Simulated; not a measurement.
# SiH₃O+ (singlet): one geometry, many settings

Aim: run SiH₃O+ (singlet) at one geometry under a spread of methods and options, and see what each costs and gives.

Computed with an electronic-structure code, Gaussian basis. Level: the settings change from run to run.

23 further runs of the same task are left out: 3 for a known fault of the program, 9 that didn't finish, 11 set aside as unsound or not needed.

### Step 1. The geometry

The geometry is a PBE0/def2-TZVP stationary point (not a proven minimum) of the parent state, kept for this charge and spin.

5 atoms, charge 1, spin multiplicity 1.

Atoms are counted from 1 here; the program's logs count them from 0.

Bond lengths: Si1–O2 1.657 Å, Si1–H3 1.493 Å, Si1–H4 1.485 Å, Si1–H5 1.485 Å. Angles: O2–Si1–H3 100.6°, O2–Si1–H4 112.5°, O2–Si1–H5 112.5°, H3–Si1–H4 110.4°, H3–Si1–H5 110.4°, H4–Si1–H5 110.2°.

### Step 2. BCCD on RHF/cc-pVDZ

in.yaml reads:

```yaml
crystal:
  periodic: [false, false, false]
  atoms:
    - {symbol: Si, position_ang: [0.004053, 0.000000, 0.532729]}
    - {symbol: O, position_ang: [-0.021964, 0.000002, -1.124355]}
    - {symbol: H, position_ang: [1.476262, -0.000114, 0.783135]}
    - {symbol: H, position_ang: [-0.620188, 1.217950, 1.110025]}
    - {symbol: H, position_ang: [-0.620376, -1.217854, 1.110025]}
basis:
  gaussian: {orbitals: cc-pVDZ}
total_charge: 1
magnetization: {spin_polarized: false}
hamiltonian: {pseudopotentials: {relativity: none}}
correlation: {method: bccd, electrons: outside_noble_gas}
```

Run with:

```console
> dft run in.yaml --threads 1 --pin off --events-out ev --progress --plain --max-ram 2393MiB
```

The log of the run, shortened:

```text
Functional definition: HF
  name "HF"
  cite "Fock, Z. Phys. 61, 126 (1930) doi:10.1007/BF01340294"
  parent pbe
[...]
438 factors; integrals over basis functions are off by at most 1.1e-3 eV
[...]
mean field -9932.60476135 eV, -365.0164924183 hartree, gradient 3.2e-6 eV, S^2 0.000000; 7 other end points of the search recorded, 0 dependent functions left out; unrestricted orbitals would lower it
[...]
determinant -9932.60476135 eV, -365.0164924183 hartree, with singles and doubles -9941.13866839 eV, -365.3301077177 hartree
determinant -9932.21490419 eV, -365.0021654321 hartree, with singles and doubles -9940.69045427 eV, -365.3136361526 hartree
determinant -9932.60476135 eV, -365.0164924183 hartree, with singles and doubles -9941.15513238 eV, -365.3307127579 hartree
determinant -9932.21490419 eV, -365.0021654321 hartree, with singles and doubles -9940.71598126 eV, -365.3145742522 hartree
unrestricted determinant -9934.56647942 eV, -365.0885842277 hartree, S^2 1.0253
6 core orbitals not correlated: weight in the atoms' cores, before any rotation towards them, 1.000 or more for the frozen orbitals, at most 0.000 for the correlated occupied ones
reference -9932.60476135 eV, -365.0164924183 hartree; 6, 6 occupied and 35, 35 virtual orbitals, 438 factors
second order -6.81601994 eV of doubles, -0.00000000 eV of singles
cycle   1  -8.18912886 eV  change    3.6e-1 eV  update   1.5e-1
[...]
cycle  17  -8.48922727 eV  change   -6.7e-6 eV  update   4.4e-6
WARN: the results are in doubt because among natural orbitals full CI differs from the method by -0.259 eV
Total energy: -9941.09398862 eV, -365.3284657663 hartree
In doubt: among natural orbitals full CI differs from the method by -0.259 eV
```

Wall time 3.8 s (1 thread of Arm Neoverse V2, shared host).

From the report: correlation -8.4892 eV; largest double amplitude 0.28. Mind the lines of doubt at the end of the log.

### Step 3. BCCD/cc-pVDZ

Edit in.yaml of step 2 so:

```diff
@@ -12,3 +12,4 @@
 magnetization: {spin_polarized: false}
-hamiltonian: {pseudopotentials: {relativity: none}}
+hamiltonian: {xc: {name: PBE}}
 correlation: {method: bccd, electrons: outside_noble_gas}
+output: {forces: true}
```

Same command.

The log of the run, shortened:

```text
Functional definition: PBE
  name "PBE"
  cite "Perdew, Burke & Ernzerhof, Phys. Rev. Lett. 77, 3865 (1996) doi:10.1103/PhysRevLett.77.3865"
  parent pbe
[...]
438 factors; integrals over basis functions are off by at most 1.1e-3 eV
[...]
mean field -9953.07395415 eV, -365.7687213792 hartree, gradient 1.3e-6 eV, S^2 0.000000; 8 other end points of the search recorded, 0 dependent functions left out; unrestricted orbitals would lower it
unrestricted determinant -9934.56647940 eV, -365.0885842271 hartree, S^2 1.0254
6 core orbitals not correlated: weight in the atoms' cores, before any rotation towards them, 1.000 or more for the frozen orbitals, at most 0.000 for the correlated occupied ones
reference -9930.98228205 eV, -364.9568674038 hartree; 6, 6 occupied and 35, 35 virtual orbitals, 438 factors
second order -9.57823389 eV of doubles, -0.83487353 eV of singles
cycle   1  -9.05215899 eV  change    5.7e-2 eV  update   1.5e-1
[...]
cycle  25  -10.01826252 eV  change   -3.8e-7 eV  update   1.8e-7
WARN: the results are in doubt because among natural orbitals full CI differs from the method by -0.193 eV
[...]
Total energy: -9941.00054457 eV, -365.3250317606 hartree
Atom 0 at     0.004053     0.000000     0.532729 Å, force    -3.901000     0.000301     0.392900 eV/Å
Atom 1 at    -0.021964     0.000002    -1.124355 Å, force     0.884353    -0.000068    -0.221827 eV/Å
Atom 2 at     1.476262    -0.000114     0.783135 Å, force     2.039333    -0.000157    -0.239997 eV/Å
Atom 3 at    -0.620188     1.217950     1.110025 Å, force     0.488707     0.653815     0.034462 eV/Å
Atom 4 at    -0.620376    -1.217854     1.110025 Å, force     0.488606    -0.653891     0.034462 eV/Å
Dipole moment:     0.272613    -0.000021     0.656189 e Å
In doubt: among natural orbitals full CI differs from the method by -0.193 eV
```

Run time: 7.5 s. Hardware: 1 thread of Arm Neoverse V2, shared host.

From the report: correlation -10.0183 eV; largest double amplitude 0.28. The program marks this result as in doubt; its last lines say why.

### Step 4. NEVPT2(6,5)/6-31G*

Edit in.yaml of step 3 so:

```diff
@@ -9,7 +9,6 @@
 basis:
-  gaussian: {orbitals: cc-pVDZ}
+  gaussian: {orbitals: "6-31G*"}
 total_charge: 1
-magnetization: {spin_polarized: false}
-hamiltonian: {xc: {name: PBE}}
-correlation: {method: bccd, electrons: outside_noble_gas}
+correlation: {method: sc_nevpt2, electrons: outside_noble_gas, active_space: {window: {electrons: 6, orbitals: 5}, states: [{multiplicity: 1, weights: [1, 1]}]}}
+accuracy: high
 output: {forces: true}
```

Same command.

The log of the run, shortened:

```text
Functional definition: HF
  name "HF"
  cite "Fock, Z. Phys. 61, 126 (1930) doi:10.1007/BF01340294"
  parent pbe
[...]
801 factors; integrals over basis functions are off by at most 3.9e-9 eV
[...]
mean field -9932.08396696 eV, -364.9973535774 hartree, gradient 1.7e-8 eV, S^2 0.000000; 7 other end points of the search recorded, 0 dependent functions left out; unrestricted orbitals would lower it
reference -9932.08396696 eV, -364.9973535774 hartree; 12, 12 occupied and 28, 28 virtual orbitals, 801 factors
state -9934.21861652 eV, -365.0758005018 hartree
state -9934.05926152 eV, -365.0699443136 hartree
state -9934.21861652 eV, -365.0758005018 hartree; corrected -9939.31675616 eV, -365.2631536781 hartree
state -9934.05926152 eV, -365.0699443136 hartree; corrected -9939.20715476 eV, -365.2591259007 hartree
state -9933.84376743 eV, -365.0620250521 hartree
state -9933.27036662 eV, -365.0409529606 hartree
[...]
state -9933.54343318 eV, -365.0509879717 hartree; corrected -9939.36829065 eV, -365.2650475356 hartree
state -9934.01456175 eV, -365.0683016272 hartree; corrected -9939.39393796 eV, -365.2659900569 hartree
state -9933.54343318 eV, -365.0509879717 hartree; corrected -9939.36829065 eV, -365.2650475356 hartree
[...]
WARN: the results are in doubt because another end's mean lies 0.360 eV lower, and its corrected mean 0.119 eV higher
Total energy: -9939.38111431 eV, -365.2655187962 hartree
Atom 0 at     0.004053     0.000000     0.532729 Å, force    -3.919363     0.000303    -0.388766 eV/Å
Atom 1 at    -0.021964     0.000002    -1.124355 Å, force     0.586376    -0.000045     0.307533 eV/Å
Atom 2 at     1.476262    -0.000114     0.783135 Å, force     2.067351    -0.000160     0.159962 eV/Å
Atom 3 at    -0.620188     1.217950     1.110025 Å, force     0.632850     0.421504    -0.039364 eV/Å
Atom 4 at    -0.620376    -1.217854     1.110025 Å, force     0.632785    -0.421602    -0.039364 eV/Å
Dipole moment:     0.265025    -0.000021     0.712077 e Å
In doubt: another end's mean lies 0.360 eV lower, and its corrected mean 0.119 eV higher
```

It took 4.8 s on 1 thread of Arm Neoverse V2, shared host.

From the report: 52 determinants; active occupations (of the averaged states) 1.99, 1.72, 1.49, 0.78, 0.01. The program marks this result as in doubt; its last lines say why.

### Step 5. MP2 on RHF/6-31++G**

Edit in.yaml of step 4 so:

```diff
@@ -9,6 +9,5 @@
 basis:
-  gaussian: {orbitals: "6-31G*"}
+  gaussian: {orbitals: "6-31++G**"}
 total_charge: 1
-correlation: {method: sc_nevpt2, electrons: outside_noble_gas, active_space: {window: {electrons: 6, orbitals: 5}, states: [{multiplicity: 1, weights: [1, 1]}]}}
-accuracy: high
-output: {forces: true}
+magnetization: {spin_polarized: false}
+correlation: {method: mp2, electrons: valence}
```

Launched as before.

The log of the run, shortened:

```text
Functional definition: HF
  name "HF"
  cite "Fock, Z. Phys. 61, 126 (1930) doi:10.1007/BF01340294"
  parent pbe
[...]
525 factors; integrals over basis functions are off by at most 1.7e-3 eV
[...]
mean field -9932.26275990 eV, -365.0039240970 hartree, gradient 6.2e-6 eV, S^2 0.000000; 7 other end points of the search recorded, 0 dependent functions left out; unrestricted orbitals would lower it
[...]
unrestricted determinant -9934.22070870 eV, -365.0758773881 hartree, S^2 1.0245
6 core orbitals not correlated: weight in the atoms' cores, before any rotation towards them, 1.000 or more for the frozen orbitals, at most 0.000 for the correlated occupied ones
reference -9932.26275990 eV, -365.0039240970 hartree; 6, 6 occupied and 48, 48 virtual orbitals, 525 factors
second order -6.57579941 eV of doubles, -0.00000000 eV of singles
Total energy: -9938.83855931 eV, -365.2455802680 hartree
```

Wall time 1.2 s (1 thread of Arm Neoverse V2, shared host).

### Step 6. BCCD/STO-3G

Edit in.yaml of step 5 so:

```diff
@@ -9,5 +9,7 @@
 basis:
-  gaussian: {orbitals: "6-31++G**"}
+  gaussian: {orbitals: STO-3G}
 total_charge: 1
 magnetization: {spin_polarized: false}
-correlation: {method: mp2, electrons: valence}
+hamiltonian: {xc: {name: r2SCAN}}
+correlation: {method: bccd, electrons: valence}
+output: {forces: true}
```

The command is unchanged.

The log of the run, shortened:

```text
Functional definition: r2SCAN
  name "r2SCAN"
  cite "Furness, Kaplan, Ning, Perdew & Sun, J. Phys. Chem. Lett. 11, 8208 (2020) doi:10.1021/acs.jpclett.0c02405"
  cite "Furness, Kaplan, Ning, Perdew & Sun, J. Phys. Chem. Lett. 11, 9248 (2020) doi:10.1021/acs.jpclett.0c03077"
  parent r2scan
[...]
201 factors; integrals over basis functions are off by at most 2.9e-5 eV
[...]
mean field -9840.17136767 eV, -361.6196278541 hartree, gradient 1.6e-6 eV, S^2 0.000000; 7 other end points of the search recorded, 0 dependent functions left out; unrestricted orbitals would lower it
unrestricted determinant -9819.68226037 eV, -360.8666670490 hartree, S^2 1.0058
6 core orbitals not correlated: weight in the atoms' cores, before any rotation towards them, 0.999 or more for the frozen orbitals, at most 0.000 for the correlated occupied ones
reference -9816.19238210 eV, -360.7384163881 hartree; 6, 6 occupied and 5, 5 virtual orbitals, 201 factors
second order -3.39904515 eV of doubles, -0.67064482 eV of singles
cycle   1  -3.69220663 eV  change    7.3e-2 eV  update   1.5e-1
[...]
cycle  27  -4.42814813 eV  change    3.5e-8 eV  update   1.5e-7
WARN: the results are in doubt because among natural orbitals full CI differs from the method by -0.252 eV
[...]
Total energy: -9820.62053024 eV, -360.9011478306 hartree
Atom 0 at     0.004053     0.000000     0.532729 Å, force    -0.963618     0.000074     5.153669 eV/Å
Atom 1 at    -0.021964     0.000002    -1.124355 Å, force     0.175299    -0.000013    -3.452541 eV/Å
Atom 2 at     1.476262    -0.000114     0.783135 Å, force     0.167257    -0.000013    -0.496994 eV/Å
Atom 3 at    -0.620188     1.217950     1.110025 Å, force     0.310528    -0.038466    -0.602067 eV/Å
Atom 4 at    -0.620376    -1.217854     1.110025 Å, force     0.310534     0.038418    -0.602067 eV/Å
Dipole moment:     0.085554    -0.000007     0.103769 e Å
In doubt: among natural orbitals full CI differs from the method by -0.252 eV
```

Wall time 4.3 s (1 thread of Arm Neoverse V2, shared host).

From the report: correlation -4.4281 eV; largest double amplitude 0.22. The program marks this result as in doubt; its last lines say why.

(Part 1 of 2 ends here.)
